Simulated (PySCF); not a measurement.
# How strong are the bonds of bromotrifluoromethane?

Parent: bromotrifluoromethane, `FC(F)(F)Br` (CBrF3). Non-hydrogen atoms are numbered in `[F:1][C:2]([F:3])([F:4])[Br:5]`.

Computed at M06-2X/def2-TZVP // PBE0-D3(BJ)/def2-SVP with PySCF (density fitting, grid level 3). Thermal corrections: PBE0-D3(BJ)/def2-SVP frequencies, unscaled, ideal gas at 298.15 K and 1 bar, quasi-RRHO entropy.

```tsv
bond	r / Å	radicals	BDE(298 K) / kJ/mol	BDFE / kJ/mol	D₀ / kJ/mol	Dₑ / kJ/mol
C2–Br5	1.931	F[C](F)F + Br•	294	250	291	297
F1–C2	1.318	F• + F[C](F)Br	510	462	506	518
```

Homolysis to relaxed radicals in the gas phase; the table need not hold every single bond outside rings.

Weakest of these: C2–Br5 (294 kJ/mol); strongest: F1–C2 (510 kJ/mol).

Against the Active Thermochemical Tables (version 1.112): C2–Br5 296 (computed 294, error -2) kJ/mol.

Caveats: spin-orbit coupling is left out of the energies, which matters for open shells on the heavier atoms; atoms from Ga to Kr are treated without relativity.

Structures, frequencies and single points took 2.4 min of wall time on 1 thread of Arm Neoverse V2 (shared host), launched as `OMP_NUM_THREADS=1 python redox_run.py task.json out`.
